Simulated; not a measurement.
# NH− (doublet): correlated methods under varied settings at distance N1–H2 = 1.958 Å, part 2 of 2

Gaussian basis; the settings change from run to run. The steps go on from the part before.

### 5 NEVPT2(3,3)/6-31++G**

Input file in.yaml:

```yaml
crystal:
  periodic: [false, false, false]
  atoms:
    - {symbol: N, position_ang: [0.000000, 0.000000, 0.000000]}
    - {symbol: H, position_ang: [0.000000, 0.000000, 1.958000]}
basis:
  gaussian: {orbitals: "6-31++G**"}
total_charge: -1
magnetization: {spin_polarized: false, initial_magnetization: 1}
correlation: {method: sc_nevpt2, electrons: valence, active_space: {window: {electrons: 3, orbitals: 3}}}
output: {forces: true}
```

Run with:

```sh
$ dft run in.yaml --threads 1 --pin off --events-out ev --progress --plain --max-ram 2393MiB
```

Log:

```text
Functional definition: HF
  name "HF"
  cite "Fock, Z. Phys. 61, 126 (1930) doi:10.1007/BF01340294"
  parent pbe
  exchange = exact_x
  correlation = 0
228 factors; integrals over basis functions are off by at most 8.5e-4 eV
mean field evaluation 1: about -1485.3591 eV, gradient 3.6e1 eV
mean field evaluation 2: about -1485.3593 eV, gradient 3.6e1 eV
mean field evaluation 4: about -1490.5371 eV, gradient 8.4e0 eV
mean field evaluation 8: about -1490.9319 eV, gradient 2.0e-1 eV
mean field evaluation 16: about -1489.2030 eV, gradient 6.3e-1 eV
mean field evaluation 32: about -1489.0688 eV, gradient 1.1e-5 eV
mean field evaluation 64: about -1490.9159 eV, gradient 1.3e0 eV
mean field evaluation 96: about -1489.2292 eV, gradient 3.5e-3 eV
mean field evaluation 128: about -1490.9325 eV, gradient 2.5e-2 eV
mean field evaluation 160: about -1490.9325 eV, gradient 1.1e-6 eV
mean field -1490.93252996 eV, -54.7907598855 hartree, gradient 1.1e-6 eV, S^2 0.750000; 12 other end points of the search recorded, 0 dependent functions left out
reference -1490.93252996 eV, -54.7907598855 hartree; 5, 4 occupied and 20, 21 virtual orbitals, 228 factors
state -1492.29096791 eV, -54.8406815596 hartree
state -1492.29096791 eV, -54.8406815596 hartree; corrected -1495.70832659 eV, -54.9662671748 hartree
the calculation of the forces begins
Total energy: -1495.70832659 eV, -54.9662671748 hartree
Atom 0 at     0.000000     0.000000     0.000000 Å, force     0.000000    -0.000000     2.062845 eV/Å
Atom 1 at     0.000000     0.000000     1.958000 Å, force    -0.000000     0.000000    -2.062845 eV/Å
Dipole moment:     0.000000    -0.000000    -0.070569 e Å
```

Wall time 0.42 s (1 thread of Arm Neoverse V1, shared host).

From the report: 5 determinants; active occupations 1.73, 1.00, 0.27.

### 6 HF/def2-SVPD

Input file in.yaml:

```yaml
crystal:
  periodic: [false, false, false]
  atoms:
    - {symbol: N, position_ang: [0.000000, 0.000000, 0.000000]}
    - {symbol: H, position_ang: [0.000000, 0.000000, 1.958000]}
basis:
  gaussian: {orbitals: def2-SVPD}
total_charge: -1
magnetization: {spin_polarized: false, initial_magnetization: 1}
hamiltonian: {xc: hf}
accuracy: high
output: {forces: true, orbitals: {seedname: orbitals}}
```

The command is unchanged.

Log:

```text
Functional definition: HF
  name "HF"
  cite "Fock, Z. Phys. 61, 126 (1930) doi:10.1007/BF01340294"
  parent pbe
  exchange = exact_x
  correlation = 0
517 factors; integrals over basis functions are off by at most 2.7e-9 eV
mean field evaluation 1: about -1486.1782 eV, gradient 2.7e1 eV
mean field evaluation 2: about -1486.1894 eV, gradient 2.7e1 eV
mean field evaluation 4: about -1488.9675 eV, gradient 2.3e0 eV
mean field evaluation 8: about -1489.0207 eV, gradient 4.7e-4 eV
mean field evaluation 16: about -1484.3438 eV, gradient 1.5e1 eV
mean field evaluation 32: about -1484.6115 eV, gradient 3.0e1 eV
mean field -1489.02073564 eV, -54.7205027403 hartree, gradient 3.2e-8 eV, S^2 0.750000; 0 other end points of the search recorded, 0 dependent functions left out
the calculation of the forces begins
reference -1489.02073564 eV, -54.7205027403 hartree; 5, 4 occupied and 23, 24 virtual orbitals, 517 factors
Total energy: -1489.02073564 eV, -54.7205027403 hartree
Atom 0 at     0.000000     0.000000     0.000000 Å, force     0.000000     0.000000     2.427422 eV/Å
Atom 1 at     0.000000     0.000000     1.958000 Å, force     0.000000    -0.000000    -2.427422 eV/Å
Dipole moment:     0.000000     0.000000    -0.743918 e Å
```

Wall time 0.21 s (1 thread of Arm Neoverse V1, shared host).

### 7 CASSCF(1,4)/6-31++G**

Input file in.yaml:

```yaml
crystal:
  periodic: [false, false, false]
  atoms:
    - {symbol: N, position_ang: [0.000000, 0.000000, 0.000000]}
    - {symbol: H, position_ang: [0.000000, 0.000000, 1.958000]}
basis:
  gaussian: {orbitals: "6-31++G**"}
total_charge: -1
magnetization: {spin_polarized: false, initial_magnetization: 1}
correlation: {active_space: {window: {electrons: 1, orbitals: 4}, states: [{multiplicity: 2, weights: [0.5, 1, 1, 1]}], root: 3}}
scf: {lower_state_search: light}
```

Launched as before.

Log:

```text
Functional definition: HF
  name "HF"
  cite "Fock, Z. Phys. 61, 126 (1930) doi:10.1007/BF01340294"
  parent pbe
  exchange = exact_x
  correlation = 0
379 factors; integrals over basis functions are off by at most 2.0e-7 eV
mean field evaluation 1: about -1485.3587 eV, gradient 3.6e1 eV
mean field evaluation 2: about -1485.3587 eV, gradient 3.6e1 eV
mean field evaluation 4: about -1490.5372 eV, gradient 8.4e0 eV
mean field evaluation 8: about -1490.9319 eV, gradient 2.0e-1 eV
mean field evaluation 16: about -1489.2032 eV, gradient 6.3e-1 eV
mean field evaluation 32: about -1489.2254 eV, gradient 2.0e-1 eV
mean field evaluation 64: about -1490.5288 eV, gradient 4.7e0 eV
mean field evaluation 96: about -1489.2291 eV, gradient 3.3e-2 eV
mean field evaluation 128: about -1490.9337 eV, gradient 1.7e-3 eV
mean field evaluation 160: about -1489.2292 eV, gradient 1.3e-6 eV
mean field -1490.93257754 eV, -54.7907616343 hartree, gradient 1.1e-6 eV, S^2 0.750000; 12 other end points of the search recorded, 0 dependent functions left out
reference -1490.93257754 eV, -54.7907616343 hartree; 5, 4 occupied and 20, 21 virtual orbitals, 379 factors
state -1489.26083403 eV, -54.7293261934 hartree
state -1489.03939071 eV, -54.7211883015 hartree
state -1484.73294477 eV, -54.5629293323 hartree
state -1483.52726827 eV, -54.5186215382 hartree
Total energy: -1483.52726827 eV, -54.5186215382 hartree
```

It took 0.51 s on 1 thread of Arm Neoverse V1, shared host.

From the report: 4 determinants; active occupations (of the averaged states) 0.29, 0.29, 0.29, 0.14.

### 8 All runs side by side

 † marks a result that the program doubts.

| level | correlated | functions | energy (eV) | time |
| --- | --- | --- | --- | --- |
| BCCD on UHF/x2c-TZVPPall † | outside noble gas | 45 | -1497.8123 | 3.4 s |
| CASSCF(1,2)/def2-SVPD |  | 28 | -1489.0207 | 0.09 s |
| BCCD(T) on UHF/cc-pVDZ † | all | 19 | -1495.1111 | 2 s |
| NEVPT2(3,3)/6-31++G** | valence | 25 | -1495.7083 | 0.42 s |
| HF/def2-SVPD |  | 28 | -1489.0207 | 0.21 s |
| CASSCF(1,4)/6-31++G** (excited root 3 of an average) |  | 25 | -1483.5273 | 0.51 s |

### 9 Outcome

This closing draws on all 2 parts.

| quantity | value |
| --- | --- |
| runs | 6 |
| quickest | CASSCF(1,2)/def2-SVPD, 0.09 s |
| slowest | BCCD on UHF/x2c-TZVPPall †, 3.4 s |

In words: Total energies in different bases, with other cores or another treatment of relativity can't be set against each other. BCCD on UHF/x2c-TZVPPall † took 38 times as long as CASSCF(1,2)/def2-SVPD; the jobs differ in more than the method.

The anion's highest level is positive in at least one run, so there the basis alone may hold the extra electron.
